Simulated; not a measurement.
# C2H7NO: single points with varied inputs, part 2 of 2

Gaussian basis; the settings change from run to run.

## (9) RPBE/pcseg-2

Set apart from the defaults: charge +1, multiplicity 2, restricted open-shell orbitals, density fitting with def2-universal-jkfit, the search for lower states set to light.

in.yaml

```yaml
crystal:
  periodic: [false, false, false]
  atoms:
    - {symbol: N, position_ang: [-0.768078, 1.106161, -0.683975]}
    - {symbol: C, position_ang: [-0.178554, 0.565613, 0.527881]}
    - {symbol: C, position_ang: [0.777656, -0.545954, 0.179959]}
    - {symbol: O, position_ang: [0.023049, -1.599785, -0.394442]}
    - {symbol: H, position_ang: [-1.239379, 0.359097, -1.180066]}
    - {symbol: H, position_ang: [-1.463710, 1.807005, -0.464329]}
    - {symbol: H, position_ang: [0.384240, 1.355327, 1.035587]}
    - {symbol: H, position_ang: [-0.912783, 0.171401, 1.248396]}
    - {symbol: H, position_ang: [1.522151, -0.166245, -0.531091]}
    - {symbol: H, position_ang: [1.296060, -0.885630, 1.086700]}
    - {symbol: H, position_ang: [0.624649, -2.223993, -0.804120]}
basis:
  gaussian: {orbitals: pcseg-2, fitting: {mean_field: def2-universal-jkfit}}
total_charge: 1
magnetization: {spin_polarized: false, initial_magnetization: 1}
hamiltonian: {xc: {name: RPBE}}
scf: {lower_state_search: light}
output: {forces: true}
```

Started as:

```bash
$ dft run in.yaml --threads 2 --pin off --events-out ev --progress --plain --max-ram 32768MiB --backend cpu
```

Standard output:

```text
Functional definition: RPBE
  name "RPBE"
  cite "Hammer, Hansen & Nørskov, Phys. Rev. B 59, 7413 (1999) doi:10.1103/PhysRevB.59.7413"
  cite "Perdew, Burke & Ernzerhof, Phys. Rev. Lett. 77, 3865 (1996) doi:10.1103/PhysRevLett.77.3865"
  parameter kappa = 0.804
  parameter beta = 0.06672455060314922
  exchange = rpbe_x(kappa = kappa, mu = beta*pi^2/3)
  correlation = pbe_c(beta = beta)
430 factors; integrals over basis functions are off by at most 1.0e0 eV
mean field evaluation 1: about -5698.8421 eV, gradient 9.7e1 eV
mean field evaluation 2: about -5698.8417 eV, gradient 9.7e1 eV
mean field evaluation 4: about -5708.7046 eV, gradient 6.6e1 eV
mean field evaluation 8: about -5714.0718 eV, gradient 3.4e1 eV
mean field evaluation 16: about -5718.2684 eV, gradient 7.0e-1 eV
mean field evaluation 32: about -5716.7351 eV, gradient 7.9e0 eV
mean field evaluation 64: about -5688.4753 eV, gradient 3.3e1 eV
mean field -5718.37227611 eV, -210.1463050949 hartree, gradient 1.2e-5 eV, S^2 0.750000; 5 other end points of the search recorded, 0 dependent functions left out
the calculation of the forces begins
reference -5718.37231844 eV, -210.1463066507 hartree; 17, 16 occupied and 201, 202 virtual orbitals, 430 factors
Total energy: -5718.37231844 eV, -210.1463066507 hartree
Atom 0 at    -0.768078     1.106161    -0.683975 Å, force    -0.920502    -1.023702     1.919205 eV/Å
Atom 1 at    -0.178554     0.565613     0.527881 Å, force     0.679067     0.717743    -0.169454 eV/Å
Atom 2 at     0.777656    -0.545954     0.179959 Å, force     0.421142    -0.131817    -0.694943 eV/Å
Atom 3 at     0.023049    -1.599785    -0.394442 Å, force    -0.635834     0.203797     0.586689 eV/Å
Atom 4 at    -1.239379     0.359097    -1.180066 Å, force     0.201447    -0.454400    -1.191002 eV/Å
Atom 5 at    -1.463710     1.807005    -0.464329 Å, force     0.018726     1.181812    -0.278939 eV/Å
Atom 6 at     0.384240     1.355327     1.035587 Å, force    -0.109570     0.289158     0.283341 eV/Å
Atom 7 at    -0.912783     0.171401     1.248396 Å, force    -0.598413     0.057188    -0.022404 eV/Å
Atom 8 at     1.522151    -0.166245    -0.531091 Å, force     0.334607    -0.130098    -0.160747 eV/Å
Atom 9 at     1.296060    -0.885630     1.086700 Å, force     0.138180    -0.042936     0.257320 eV/Å
Atom 10 at     0.624649    -2.223993    -0.804120 Å, force     0.471151    -0.666746    -0.529065 eV/Å
Dipole moment:    -0.066988     0.250907    -0.016337 e Å
```

Run time: 49 s. Hardware: 2 threads, shared host.

Largest force 2.362 eV/Å.

## (10) r2SCAN/cc-pVTZ-DK

Set apart from the defaults: coordinates scaled by 0.96, high accuracy.

in.yaml

```yaml
crystal:
  periodic: [false, false, false]
  atoms:
    - {symbol: N, position_ang: [-0.737355, 1.061914, -0.656616]}
    - {symbol: C, position_ang: [-0.171412, 0.542989, 0.506765]}
    - {symbol: C, position_ang: [0.746549, -0.524116, 0.172760]}
    - {symbol: O, position_ang: [0.022127, -1.535793, -0.378664]}
    - {symbol: H, position_ang: [-1.189804, 0.344733, -1.132863]}
    - {symbol: H, position_ang: [-1.405162, 1.734725, -0.445756]}
    - {symbol: H, position_ang: [0.368870, 1.301114, 0.994163]}
    - {symbol: H, position_ang: [-0.876272, 0.164545, 1.198460]}
    - {symbol: H, position_ang: [1.461265, -0.159595, -0.509847]}
    - {symbol: H, position_ang: [1.244217, -0.850204, 1.043232]}
    - {symbol: H, position_ang: [0.599663, -2.135033, -0.771955]}
basis:
  gaussian: {orbitals: cc-pVTZ-DK}
hamiltonian: {xc: {name: r2SCAN}}
accuracy: high
```

Launched as before.

Standard output:

```text
Functional definition: r2SCAN
  name "r2SCAN"
  cite "Furness, Kaplan, Ning, Perdew & Sun, J. Phys. Chem. Lett. 11, 8208 (2020) doi:10.1021/acs.jpclett.0c02405"
  cite "Furness, Kaplan, Ning, Perdew & Sun, J. Phys. Chem. Lett. 11, 9248 (2020) doi:10.1021/acs.jpclett.0c03077"
  parent r2scan
  parameter k0 = 0.174
  parameter k1 = 0.065
  parameter a1 = 4.9479
  exchange = r2scan_x(k0 = k0, k1 = k1, a1 = a1)
  correlation = r2scan_c
3962 factors; integrals over basis functions are off by at most 3.3e-9 eV
mean field evaluation 1: about -5714.1208 eV, gradient 7.9e1 eV
mean field evaluation 2: about -5699.2174 eV, gradient 1.2e2 eV
mean field evaluation 4: about -5726.3275 eV, gradient 5.1e0 eV
mean field evaluation 8: about -5726.3724 eV, gradient 3.8e-1 eV
mean field evaluation 16: about -5726.3727 eV, gradient 1.5e-5 eV
mean field -5726.37266487 eV, -210.4403139592 hartree, gradient 7.3e-8 eV, S^2 0.000000; 0 other end points of the search recorded, 0 dependent functions left out
reference -5726.37266577 eV, -210.4403139923 hartree; 17, 17 occupied and 201, 201 virtual orbitals, 3962 factors
Total energy: -5726.37266577 eV, -210.4403139923 hartree
Relativity: scalar
```

Wall time 38 s (2 threads, shared host); peak memory 1.3 GiB.

## (11) The runs in one table

```tsv
level	charge	multiplicity	geometry	functions	energy (eV)	time
SVWN5/aug-cc-pVDZ	0	1	scaled	155	-5669.497	3.3 s
CAM-B3LYP/def2-TZVPD	0	1	relaxed	214	-5724.914	7.5 s
BHLYP/cc-pVTZ-DK	0	1	shaken	218	-5707.132	23 s
SPW92/def2-TZVPP	1	2	shaken	222	-5670.229	17 s
CAM-B3LYP/ANO-RCC-VTZP	0	3	shaken	218	-5714.340	43 s
CAM-B3LYP/def2-mTZVPP	0	1	relaxed	121	-5724.484	4.6 s
rPW86-PBE/def2-mTZVP	0	1	relaxed	102	-5738.739	6.5 s
RPBE/pcseg-2	1	2	relaxed	218	-5718.372	49 s
r2SCAN/cc-pVTZ-DK	0	1	scaled	218	-5726.373	38 s
```

## (12) What came out

The summary covers parts 1 to 2.

```
                                         quantity                     value
                                             runs                         9
                                         quickest  SVWN5/aug-cc-pVDZ, 3.3 s
                                          slowest        RPBE/pcseg-2, 49 s
spread of total energies, same state and geometry                   14.3 eV
```

In words: Run time spans a factor of 15, from SVWN5/aug-cc-pVDZ to RPBE/pcseg-2. The jobs differ in tasks and options as well as level. Total energies at one charge and spin differ by 14 eV between levels, so only differences within one level mean anything.
